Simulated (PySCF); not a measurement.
**AlCl: from the state search to spectroscopic constants**

Aim: find the lowest electronic state of AlCl, scan its bond at several levels of theory, and get bond length, wavenumber and dissociation energy from each curve.

Computed with PySCF 2.14.0. Level: Al aug-cc-pV(D+d)Z, Cl aug-cc-pV(D+d)Z, no relativity.

**1. The job**

The job is set up so:

```yaml
atoms: Al, Cl
charge: 0
basis: Al aug-cc-pV(D+d)Z, Cl aug-cc-pV(D+d)Z
Hamiltonian: no relativity
basis_functions: 64
electrons_treated: 30
masses_in_u: 26.9815, 34.9689
levels: PBE0, PBE, r²SCAN, r²SCANh, TPSSh, revPBE, HSE06, HF, MP2, SCS-MP2, CCSD, CCSD(T)
grid: 80 radial by 434 angular points
occupations: held fixed by the projection of orbital angular momentum
dissociation_limit: Al + Cl, each in its ground configuration
starting_distance_in_angstrom: 2.165
values_of_2S_to_try: 0, 2
```

Command:

```console
OMP_NUM_THREADS=1 python dia.py task.json out
```

The runs that follow: First curve: PBE0; Higher solutions at PBE0; PBE; r²SCAN; r²SCANh; TPSSh (hybrid meta-GGA); revPBE (GGA); HSE06; RHF (mean field); Adding correlation.

**Question.** What will these runs give? Wanted: for each run, Re; ωe; De; μ.

The runs gave:

Lowest PBE0 solution found, without spin–orbit coupling: ¹Σ⁺ (singlet), closed shell. State 2 has its PBE0 minimum 2.81 eV higher. The other levels ran on the lowest alone.

```
      level    Re (Å)  ωe (cm⁻¹)  De (eV)  μ (D)
        RHF     2.177        453     3.95  -1.83
    RHF-MP2     2.184        450     5.09    n/a
RHF-SCS-MP2     2.186        448     4.96    n/a
   RHF-CCSD     2.184        451     4.78    n/a
RHF-CCSD(T)     2.187        449     4.87    n/a
        PBE     2.187        441     5.19  -1.77
     revPBE     2.197        436     5.00  -1.80
     r²SCAN     2.170        456     5.17  -1.58
      TPSSh     2.176        453     5.07  -1.66
    r²SCANh     2.167        459     5.13  -1.61
       PBE0     2.170        455     5.10  -1.75
      HSE06     2.172        453     5.09  -1.77
   measured  2.130113      481.3      n/a    n/a
```

De is counted to Al + Cl in their ground configurations. A positive dipole means Al(−)Cl(+).

Measured values: Huber and Herzberg, Constants of Diatomic Molecules, 1979.

Differences from the measured constants:

```
      level  Re (mÅ)  ωe (%)
        RHF      +47    -5.9
    RHF-MP2      +54    -6.4
RHF-SCS-MP2      +56    -6.9
   RHF-CCSD      +54    -6.4
RHF-CCSD(T)      +57    -6.8
        PBE      +57    -8.3
     revPBE      +67    -9.5
     r²SCAN      +40    -5.2
      TPSSh      +45    -6.0
    r²SCANh      +37    -4.6
       PBE0      +40    -5.4
      HSE06      +42    -5.9
```

**Reading.** Judged by the measured constants: best bond length r²SCANh (+37 mÅ), worst revPBE (+67 mÅ); best wavenumber r²SCANh (-4.6 %), worst revPBE (-9.5 %). In a basis this small the correlated methods are far from their limit, so the ranking is that of method and basis together. Of the levels with a De here, RHF gives the least (3.95 eV) and PBE the most (5.19 eV).

Correlated steps freeze 10 core orbitals.

**Sources of the measured values.**

From Huber and Herzberg, Constants of Diatomic Molecules, 1979, for the gas: bond length Re 2.13011 Å; harmonic wavenumber ωe 481.3 cm⁻¹.
